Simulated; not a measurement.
**SiNH2 (quartet): one geometry, many settings**

What do other methods and options give for SiNH2 (quartet) at this geometry, and how long do they take?

Method: the settings change from run to run; program: unnamed code, Gaussian basis.

20 further runs of the same task are left out: 2 for a known fault of the program, 6 that didn't finish, 12 set aside as unsound or not needed. Runs told in other sessions of the task aren't counted.

## (1) What is computed

The geometry is a PBE0/def2-TZVP stationary point (not a proven minimum).

4 atoms, charge 0, spin multiplicity 4.

Atoms are counted from 1 here; the program's logs count them from 0.

Bond lengths: Si1–N2 1.726 Å, N2–H3 1.004 Å, N2–H4 1.004 Å. Angles: Si1–N2–H3 121.8°, Si1–N2–H4 121.8°, H3–N2–H4 116.4°.

## (2) CCSD(T) on UHF/cc-pVDZ

in.yaml

```yaml
crystal:
  periodic: [false, false, false]
  atoms:
    - {symbol: Si, position_ang: [0.000000, 0.000000, 0.651167]}
    - {symbol: N, position_ang: [0.000000, 0.000000, -1.074836]}
    - {symbol: H, position_ang: [0.000000, -0.852806, -1.603987]}
    - {symbol: H, position_ang: [0.000000, 0.852806, -1.603987]}
basis:
  gaussian: {orbitals: cc-pVDZ}
magnetization: {spin_polarized: true, initial_magnetization: 3}
correlation: {method: ccsd_t, electrons: outside_noble_gas}
scf: {lower_state_search: off}
output: {forces: true}
```

Started as:

```sh
$ dft run in.yaml --threads 1 --pin off --events-out ev --progress --plain --max-ram 2393MiB
```

The log of the run:

```text
Functional definition: HF
  name "HF"
  cite "Fock, Z. Phys. 61, 126 (1930) doi:10.1007/BF01340294"
  parent pbe
  exchange = exact_x
  correlation = 0
these checks for a lower state are left out or cut short: starts, cluster_reference, orbital_swaps, neighbouring_geometries, increment
407 factors; integrals over basis functions are off by at most 1.4e-3 eV
mean field evaluation 1: about -9370.2833 eV, gradient 1.6e1 eV
mean field evaluation 2: about -9370.2857 eV, gradient 1.6e1 eV
mean field evaluation 4: about -9372.1358 eV, gradient 3.1e0 eV
mean field evaluation 8: about -9372.3089 eV, gradient 2.0e-1 eV
mean field -9372.30973536 eV, -344.4260299948 hartree, gradient 2.1e-6 eV, S^2 3.753935; 0 other end points of the search recorded, 0 dependent functions left out
6 core orbitals not correlated: weight in the atoms' cores, before any rotation towards them, 1.000 or more for the frozen orbitals, at most 0.000 for the correlated occupied ones
reference -9372.30973536 eV, -344.4260299948 hartree; 7, 4 occupied and 29, 32 virtual orbitals, 407 factors
second order -5.76579406 eV of doubles, -0.00000000 eV of singles
cycle   1  -6.07420866 eV  change   -3.1e-1 eV  update   5.8e-2
cycle   2  -6.26183321 eV  change   -1.9e-1 eV  update   2.2e-2
cycle   3  -6.29977685 eV  change   -3.8e-2 eV  update   1.2e-2
cycle   4  -6.29653207 eV  change    3.2e-3 eV  update   4.6e-3
cycle   5  -6.29730616 eV  change   -7.7e-4 eV  update   1.8e-3
cycle   6  -6.29734229 eV  change   -3.6e-5 eV  update   5.2e-4
cycle   7  -6.29733777 eV  change    4.5e-6 eV  update   1.4e-4
cycle   8  -6.29736549 eV  change   -2.8e-5 eV  update   4.8e-5
cycle   9  -6.29736470 eV  change    7.9e-7 eV  update   1.7e-5
cycle  10  -6.29736901 eV  change   -4.3e-6 eV  update   6.5e-6
cycle  11  -6.29736963 eV  change   -6.2e-7 eV  update   3.0e-6
cycle  12  -6.29736881 eV  change    8.2e-7 eV  update   1.2e-6
perturbative correction -0.15824387 eV, -0.0058153549 hartree
the calculation of the forces begins
Total energy: -9378.76534804 eV, -344.6632693849 hartree
Atom 0 at     0.000000     0.000000     0.651167 Å, force     0.000000    -0.000000     1.093997 eV/Å
Atom 1 at     0.000000     0.000000    -1.074836 Å, force    -0.000000     0.000000    -0.508196 eV/Å
Atom 2 at     0.000000    -0.852806    -1.603987 Å, force    -0.000000    -0.394564    -0.292901 eV/Å
Atom 3 at     0.000000     0.852806    -1.603987 Å, force     0.000000     0.394564    -0.292901 eV/Å
Dipole moment:    -0.000000     0.000000    -0.253589 e Å
Checks for a lower state left out: starts, cluster_reference, orbital_swaps, neighbouring_geometries, increment
```

Wall time 1.8 s (1 thread of Arm Neoverse V2, shared host).

From the report: ⟨S²⟩ of the determinant 3.754 (pure quartet: 3.75); correlation -6.4556 eV; T1 0.017; largest double amplitude 0.05.

## (3) MP2 on UHF/cc-pVDZ

Edit in.yaml of step 2 so:

```diff
@@ -10,4 +10,2 @@
 magnetization: {spin_polarized: true, initial_magnetization: 3}
-correlation: {method: ccsd_t, electrons: outside_noble_gas}
-scf: {lower_state_search: off}
-output: {forces: true}
+correlation: {method: mp2, electrons: all}
```

Launched as before.

The log of the run:

```text
Functional definition: HF
  name "HF"
  cite "Fock, Z. Phys. 61, 126 (1930) doi:10.1007/BF01340294"
  parent pbe
  exchange = exact_x
  correlation = 0
407 factors; integrals over basis functions are off by at most 1.4e-3 eV
mean field evaluation 1: about -9370.2833 eV, gradient 1.6e1 eV
mean field evaluation 2: about -9370.2857 eV, gradient 1.6e1 eV
mean field evaluation 4: about -9372.1358 eV, gradient 3.1e0 eV
mean field evaluation 8: about -9372.3089 eV, gradient 2.0e-1 eV
mean field evaluation 16: about -9371.2043 eV, gradient 8.1e-2 eV
mean field -9372.30973536 eV, -344.4260299948 hartree, gradient 2.1e-6 eV, S^2 3.753935; 3 other end points of the search recorded, 0 dependent functions left out
reference -9372.30973536 eV, -344.4260299948 hartree; 13, 10 occupied and 29, 32 virtual orbitals, 407 factors
second order -5.99630546 eV of doubles, -0.00000000 eV of singles
Total energy: -9378.30604082 eV, -344.6463901560 hartree
```

Wall time 0.3 s (1 thread of Arm Neoverse V2, shared host).

From the report: ⟨S²⟩ of the determinant 3.754 (pure quartet: 3.75).

## (4) BCCD(T) on UHF/cc-pVDZ

Edit in.yaml of step 3 so:

```diff
@@ -8,4 +8,5 @@
 basis:
-  gaussian: {orbitals: cc-pVDZ}
+  gaussian: {orbitals: cc-pVDZ, fitting: {mean_field: def2-universal-jkfit}}
 magnetization: {spin_polarized: true, initial_magnetization: 3}
-correlation: {method: mp2, electrons: all}
+correlation: {method: bccd_t, electrons: outside_noble_gas}
+scf: {lower_state_search: full}
```

Launched as before.

The log of the run:

```text
Functional definition: HF
  name "HF"
  cite "Fock, Z. Phys. 61, 126 (1930) doi:10.1007/BF01340294"
  parent pbe
  exchange = exact_x
  correlation = 0
241 factors; integrals over basis functions are off by at most 1.9e-1 eV
mean field evaluation 1: about -9370.2851 eV, gradient 1.6e1 eV
mean field evaluation 2: about -9371.7412 eV, gradient 7.6e0 eV
mean field evaluation 4: about -9372.2700 eV, gradient 1.1e0 eV
mean field evaluation 8: about -9372.3089 eV, gradient 1.0e-6 eV
mean field evaluation 16: about -9371.1385 eV, gradient 2.1e0 eV
mean field evaluation 32: about -9368.5422 eV, gradient 2.0e-1 eV
mean field evaluation 64: about -9368.2818 eV, gradient 8.3e-4 eV
mean field evaluation 96: about -9367.8597 eV, gradient 7.0e-1 eV
mean field evaluation 128: about -9368.0219 eV, gradient 3.4e0 eV
mean field evaluation 160: about -9367.4673 eV, gradient 4.4e-4 eV
mean field -9372.30886590 eV, -344.4259980427 hartree, gradient 1.0e-6 eV, S^2 3.753936; 7 other end points of the search recorded, 0 dependent functions left out
determinant -9372.30886590 eV, -344.4259980427 hartree, with singles and doubles -9378.60629282 eV, -344.6574242135 hartree
determinant -9371.20369446 eV, -344.3853837413 hartree, with singles and doubles -9377.36477535 eV, -344.6117992880 hartree
6 core orbitals not correlated: weight in the atoms' cores, before any rotation towards them, 1.000 or more for the frozen orbitals, at most 0.000 for the correlated occupied ones
reference -9372.30886590 eV, -344.4259980427 hartree; 7, 4 occupied and 29, 32 virtual orbitals, 241 factors
second order -5.76453400 eV of doubles, -0.00000000 eV of singles
cycle   1  -6.28544202 eV  change    1.2e-2 eV  update   6.3e-3
cycle   2  -6.28683784 eV  change   -1.4e-3 eV  update   1.7e-3
cycle   3  -6.28652916 eV  change    3.1e-4 eV  update   5.6e-4
cycle   4  -6.28626763 eV  change    2.6e-4 eV  update   1.9e-4
cycle   5  -6.28634195 eV  change   -7.4e-5 eV  update   9.8e-5
cycle   6  -6.28635462 eV  change   -1.3e-5 eV  update   3.6e-5
cycle   7  -6.28635640 eV  change   -1.8e-6 eV  update   1.1e-5
cycle   8  -6.28635842 eV  change   -2.0e-6 eV  update   3.8e-6
perturbative correction -0.16852896 eV, -0.0061933251 hartree
Total energy: -9378.76375328 eV, -344.6632107787 hartree
```

Run time: 1.4 s. Hardware: 1 thread of Arm Neoverse V2, shared host.

From the report: ⟨S²⟩ of the determinant 3.754 (pure quartet: 3.75); correlation -6.4549 eV; largest double amplitude 0.05.

## (5) MRCISD+Q(7,6)/STO-3G

in.yaml

```yaml
crystal:
  periodic: [false, false, false]
  atoms:
    - {symbol: Si, position_ang: [0.000000, 0.000000, 0.651167]}
    - {symbol: N, position_ang: [0.000000, 0.000000, -1.074836]}
    - {symbol: H, position_ang: [0.000000, -0.852806, -1.603987]}
    - {symbol: H, position_ang: [0.000000, 0.852806, -1.603987]}
basis:
  gaussian: {orbitals: STO-3G}
magnetization: {spin_polarized: false, initial_magnetization: 3}
correlation: {method: fic_mrcisd_q, electrons: valence, active_space: {window: {electrons: 7, orbitals: 6}}}
```

Same command.

The log of the run:

```text
Functional definition: HF
  name "HF"
  cite "Fock, Z. Phys. 61, 126 (1930) doi:10.1007/BF01340294"
  parent pbe
  exchange = exact_x
  correlation = 0
186 factors; integrals over basis functions are off by at most 1.9e-5 eV
mean field evaluation 1: about -9257.6961 eV, gradient 1.4e1 eV
mean field evaluation 2: about -9257.7369 eV, gradient 1.4e1 eV
mean field evaluation 4: about -9259.5405 eV, gradient 1.4e1 eV
mean field evaluation 8: about -9260.3569 eV, gradient 4.5e-2 eV
mean field evaluation 16: about -9258.5977 eV, gradient 9.1e-1 eV
mean field evaluation 32: about -9258.9891 eV, gradient 3.0e0 eV
mean field -9260.35593733 eV, -340.3118038022 hartree, gradient 7.9e-7 eV, S^2 3.750000; 4 other end points of the search recorded, 0 dependent functions left out
reference -9260.35593733 eV, -340.3118038022 hartree; 13, 10 occupied and 3, 6 virtual orbitals, 186 factors
state -9260.86656759 eV, -340.3305691180 hartree
contracted CI cycle   1: correlation 0.00000000 eV, 0.0000000000 hartree, residual 8.46e0 eV
contracted CI cycle   2: correlation -1.23410475 eV, -0.0453525130 hartree, residual 1.65e0 eV
contracted CI cycle   3: correlation -1.28892611 eV, -0.0473671608 hartree, residual 2.80e-1 eV
contracted CI cycle   4: correlation -1.29048857 eV, -0.0474245804 hartree, residual 7.88e-2 eV
contracted CI cycle   5: correlation -1.29062748 eV, -0.0474296850 hartree, residual 2.37e-2 eV
contracted CI cycle   6: correlation -1.29063879 eV, -0.0474301007 hartree, residual 6.36e-3 eV
contracted CI cycle   7: correlation -1.29063956 eV, -0.0474301291 hartree, residual 1.79e-3 eV
contracted CI cycle   8: correlation -1.29063962 eV, -0.0474301313 hartree, residual 4.76e-4 eV
state -9260.86656759 eV, -340.3305691180 hartree; corrected -9262.18921410 eV, -340.3791754808 hartree
state -9260.83121698 eV, -340.3292700072 hartree
contracted CI cycle   1: correlation 0.00000000 eV, 0.0000000000 hartree, residual 8.17e0 eV
contracted CI cycle   2: correlation -1.23381497 eV, -0.0453418637 hartree, residual 1.65e0 eV
contracted CI cycle   3: correlation -1.29911244 eV, -0.0477415017 hartree, residual 3.67e-1 eV
contracted CI cycle   4: correlation -1.30213647 eV, -0.0478526325 hartree, residual 1.03e-1 eV
contracted CI cycle   5: correlation -1.30238195 eV, -0.0478616537 hartree, residual 2.97e-2 eV
contracted CI cycle   6: correlation -1.30240221 eV, -0.0478623983 hartree, residual 9.52e-3 eV
contracted CI cycle   7: correlation -1.30240445 eV, -0.0478624809 hartree, residual 3.30e-3 eV
contracted CI cycle   8: correlation -1.30240471 eV, -0.0478624903 hartree, residual 9.85e-4 eV
state -9260.83121698 eV, -340.3292700072 hartree; corrected -9262.17177215 eV, -340.3785345011 hartree
state -9260.86656759 eV, -340.3305691180 hartree; corrected -9262.18921410 eV, -340.3791754808 hartree
the orbitals are reached from a further start. From the first start the search ends at -9260.83121298 eV, -340.3292698601 hartree
Total energy: -9262.18921410 eV, -340.3791754808 hartree
```

It took 1.1 s on 1 thread of Arm Neoverse V2, shared host.

From the report: 28 determinants; active occupations 1.99, 1.98, 1.00, 1.00, 1.00, 0.02.

## (6) HF (UHF)/6-31G*

in.yaml

```yaml
crystal:
  periodic: [false, false, false]
  atoms:
    - {symbol: Si, position_ang: [0.000000, 0.000000, 0.651167]}
    - {symbol: N, position_ang: [0.000000, 0.000000, -1.074836]}
    - {symbol: H, position_ang: [0.000000, -0.852806, -1.603987]}
    - {symbol: H, position_ang: [0.000000, 0.852806, -1.603987]}
basis:
  gaussian: {orbitals: "6-31G*"}
magnetization: {spin_polarized: true, initial_magnetization: 3}
hamiltonian: {xc: hf}
output: {forces: true, orbitals: {seedname: orbitals}}
```

Same command.

The log of the run:

```text
Functional definition: HF
  name "HF"
  cite "Fock, Z. Phys. 61, 126 (1930) doi:10.1007/BF01340294"
  parent pbe
  exchange = exact_x
  correlation = 0
367 factors; integrals over basis functions are off by at most 1.5e-3 eV
mean field evaluation 1: about -9369.6824 eV, gradient 1.6e1 eV
mean field evaluation 2: about -9369.7172 eV, gradient 1.6e1 eV
mean field evaluation 4: about -9371.4922 eV, gradient 3.1e0 eV
mean field evaluation 8: about -9371.6652 eV, gradient 2.2e-1 eV
mean field evaluation 16: about -9370.0256 eV, gradient 9.7e0 eV
mean field evaluation 32: about -9370.5667 eV, gradient 2.8e-2 eV
mean field -9371.66624582 eV, -344.4023821903 hartree, gradient 1.5e-5 eV, S^2 3.753734; 0 other end points of the search recorded, 0 dependent functions left out
the calculation of the forces begins
reference -9371.66624582 eV, -344.4023821903 hartree; 13, 10 occupied and 25, 28 virtual orbitals, 367 factors
Total energy: -9371.66624582 eV, -344.4023821903 hartree
Atom 0 at     0.000000     0.000000     0.651167 Å, force    -0.000000     0.000000     0.142410 eV/Å
Atom 1 at     0.000000     0.000000    -1.074836 Å, force    -0.000000     0.000000    -0.421813 eV/Å
Atom 2 at     0.000000    -0.852806    -1.603987 Å, force     0.000000     0.508944     0.139701 eV/Å
Atom 3 at     0.000000     0.852806    -1.603987 Å, force     0.000000    -0.508944     0.139701 eV/Å
Dipole moment:    -0.000000    -0.000000    -0.122005 e Å
```

It took 0.3 s on 1 thread of Arm Neoverse V2, shared host.

From the report: ⟨S²⟩ of the determinant 3.754 (pure quartet: 3.75).

[end of part 1 of 2]
